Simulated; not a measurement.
According to plane-wave PAW r²SCAN, ZrMo2 in the cubic Laves (MgCu2 type) structure (Fd-3m) relaxes to a = 7.595 Å. Its formation energy from the elements is -0.14 eV/atom, with no fitted shifts.

Electronic character: metallic (no gap).

Measured, for comparison: ΔH_f (eV/atom) -0.06 [room temperature; 298 K; as given in Amanda Wang, Ryan Kingsbury, Matthew McDermott et al., Scientific Reports (2021), doi:10.1038/s41598-021-94550-5] against -0.14. The calculation is for a static lattice.

The first step of the workflow began from a Materials Project structure, measured or hypothetical; the Crystallography Open Database files this formula in space group No. 227, but the cells were not matched. Its standing as an ambient phase is unchecked. The cell was relaxed with r²SCAN under the symmetry of its start; whether a distortion lowers the energy is not shown. The run is not spin-polarised. The references are the lowest solids computed at this level, not always the standard phases. Scalar-relativistic: spin–orbit coupling is off unless named, which matters more the heavier the elements.

Potentials: the later of the program's two PAW sets.
